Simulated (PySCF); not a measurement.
# BF (SMILES [B]F) at PBE/STO-3G

What is the vertical singlet–triplet gap of BF at PBE/STO-3G? 

The results are computed with PySCF 2.14.0.

23 further runs of the same task are left out: 9 that didn't finish, 14 set aside as unsound or not needed.

## 1. Starting point

BF has 2 atoms, charge 0, and is taken as a singlet. SMILES: `[B]F`. Geometry: relaxed at GFN2-xTB.

Bond lengths: B1–F2 1.244 Å.

## 2. The energy at PBE/STO-3G

Input file input.xyz:

```xyz
2

B      0.000000     0.000000     0.000000
F      0.000000     0.000000     1.244390
```

Input file input.py:

```python
from pyscf import gto, dft

mol = gto.M(
    atom='input.xyz',
    spin=0,
    basis='sto-3g',
    verbose=4,
    max_memory=1860,
)

calc0 = dft.RKS(mol, xc='pbe')
calc0.grids.level = 5
calc0.conv_tol = 1e-10
calc0.kernel()
if not calc0.converged:
    calc0 = calc0.newton().run(calc0.mo_coeff, calc0.mo_occ)

etot = calc0.e_tot
print(f'total energy: {etot:.8f} hartree')
```

The run is started by

```sh
$ OMP_NUM_THREADS=1 python input.py
```

Standard output:

```text
PySCF version 2.14.0

[INPUT] num. atoms = 2
[INPUT] num. electrons = 14
[INPUT] charge = 0
[INPUT] spin (= nelec alpha-beta = 2S) = 0
[INPUT] symmetry False subgroup None
[INPUT] Mole.unit = angstrom
[INPUT] Symbol           X                Y                Z      unit          X                Y                Z       unit  Magmom
[INPUT]  1 B      0.000000000000   0.000000000000   0.000000000000 AA    0.000000000000   0.000000000000   0.000000000000 Bohr   0.0
[INPUT]  2 F      0.000000000000   0.000000000000   1.244390000000 AA    0.000000000000   0.000000000000   2.351556292148 Bohr   0.0

nuclear repulsion = 19.1362631421017
number of shells = 6
number of NR pGTOs = 30
number of NR cGTOs = 10
basis = sto-3g
ecp = {}

******** <class 'pyscf.dft.rks.RKS'> ********
method = RKS
initial guess = minao
damping factor = 0
level_shift factor = 0
DIIS = <class 'pyscf.scf.diis.CDIIS'>
diis_start_cycle = 1
diis_space = 8
diis_damp = 0
SCF conv_tol = 1e-10
SCF conv_tol_grad = None
SCF max_cycles = 50
direct_scf = True
direct_scf_tol = 1e-13
XC library pyscf.dft.libxc version 7.0.0
    S. Lehtola, C. Steigemann, M. J.T. Oliveira, and M. A.L. Marques.,  SoftwareX 7, 1–5 (2018)
XC functionals = pbe
    J. P. Perdew, K. Burke, and M. Ernzerhof.,  Phys. Rev. Lett. 77, 3865 (1996)
    J. P. Perdew, K. Burke, and M. Ernzerhof.,  Phys. Rev. Lett. 78, 1396 (1997)
    J. P. Perdew, K. Burke, and M. Ernzerhof.,  Phys. Rev. Lett. 77, 3865 (1996)
    J. P. Perdew, K. Burke, and M. Ernzerhof.,  Phys. Rev. Lett. 78, 1396 (1997)
radial grids:
    Treutler-Ahlrichs [JCP 102, 346 (1995); DOI:10.1063/1.469408] (M4) radial grids

becke partition: Becke, JCP 88, 2547 (1988); DOI:10.1063/1.454033
pruning grids: <function nwchem_prune>
grids dens level: 5
symmetrized grids: False
atomic radii adjust function: <function treutler_atomic_radii_adjust>
small_rho_cutoff = 0
Set gradient conv threshold to 1e-05
Initial guess from minao.
tot grids = 87040
init E= -122.864802437523
  HOMO = -0.183545992561064  LUMO = 0.022408004762931  gap/eV = 5.60429
cycle= 1 E= -122.711494133013  delta_E= 0.153  |g|= 0.219  |ddm|= 1.62
  HOMO = -0.0934002936461112  LUMO = 0.0954315879514331  gap/eV = 5.13838
cycle= 2 E= -122.642439437486  delta_E= 0.0691  |g|= 0.582  |ddm|= 0.773
  HOMO = -0.0740979935504145  LUMO = 0.0977489868524155  gap/eV = 4.67619
cycle= 3 E= -122.730327008765  delta_E= -0.0879  |g|= 0.016  |ddm|= 0.508
  HOMO = -0.0787848454555989  LUMO = 0.0979301306918632  gap/eV = 4.80866
cycle= 4 E= -122.730448374925  delta_E= -0.000121  |g|= 0.00427  |ddm|= 0.0439
  HOMO = -0.0786119042340856  LUMO = 0.0978869854980836  gap/eV = 4.80278
cycle= 5 E= -122.730453947446  delta_E= -5.57e-06  |g|= 0.00011  |ddm|= 0.00455
  HOMO = -0.0786037533993502  LUMO = 0.0978812853937415  gap/eV = 4.80240
cycle= 6 E= -122.730453951413  delta_E= -3.97e-09  |g|= 3.77e-06  |ddm|= 0.000159
  HOMO = -0.0786039907179087  LUMO = 0.0978810644371571  gap/eV = 4.80240
cycle= 7 E= -122.730453951417  delta_E= -4.46e-12  |g|= 8.47e-08  |ddm|= 4.04e-06
  HOMO = -0.0786039800005026  LUMO = 0.0978810698226532  gap/eV = 4.80240
Extra cycle  E= -122.730453951417  delta_E= 1.42e-13  |g|= 1.78e-07  |ddm|= 2.7e-07
converged SCF energy = -122.730453951417
total energy: -122.73045395 hartree
```

Wall time 0.86 s (1 thread of Arm Neoverse V2, shared host); peak memory 0.15 GiB.

## 3. The triplet at the same level

Input file input.py:

```python
from pyscf import gto, dft

molecule = gto.M(
    atom='''
B      0.000000     0.000000     0.000000
F      0.000000     0.000000     2.351556
''',
    basis='sto-3g',
    max_memory=1860,
    charge=0,
    spin=2,
    unit='bohr',
    verbose=3,
)

myscf = dft.UKS(molecule, xc='pbe')
myscf.conv_tol = 1e-10
myscf.grids.level = 5
myscf.kernel()
if not myscf.converged:
    myscf = myscf.newton().run(myscf.mo_coeff, myscf.mo_occ)

energy = myscf.e_tot
print(f'total energy: {energy:.8f} hartree')
```

The run is started by

```sh
$ OMP_NUM_THREADS=1 python input.py
```

Standard output:

```text
WARN: HOMO 0.0224080279450321 >= LUMO -0.183545990366181

WARN: HOMO 0.0825097739348454 >= LUMO -0.0308334365019072

WARN: HOMO 0.0691397488058982 >= LUMO -0.00684682361675726

WARN: HOMO 0.0686339739803567 >= LUMO -0.00384264552509073

WARN: HOMO 0.0686161835908308 >= LUMO -0.00308126298023825

WARN: HOMO 0.0685992682882186 >= LUMO -0.00310145669982886

WARN: HOMO 0.0685997458938382 >= LUMO -0.00310107807686655

WARN: HOMO 0.0685997493730105 >= LUMO -0.00310089269773173

WARN: HOMO 0.0685997505806877 >= LUMO -0.00310089652161427

converged SCF energy = -122.600924080787  <S^2> = 2.0066535  2S+1 = 3.0044324
total energy: -122.60092408 hartree
```

It took 1.2 s on 1 thread of Arm Neoverse V2, shared host; peak memory 0.15 GiB.

## 4. Results

Level: PBE/STO-3G.

```
                                        quantity          value
                           singlet: total energy  -122.73045 Eh
                          singlet: dipole moment         1.72 D
                            singlet: HOMO energy       -2.14 eV
                            singlet: LUMO energy        2.66 eV
                          singlet: HOMO–LUMO gap        4.80 eV
                           triplet: total energy  -122.60092 Eh
                          triplet: dipole moment         0.08 D
                                   triplet: ⟨S²⟩          2.007
vertical energy of the triplet above the singlet       3.525 eV
```

**Reading.** At this shape the triplet lies 3.52 eV (340 kJ/mol) above the singlet. In a minimal basis such a difference can be off by several eV, whatever the method.
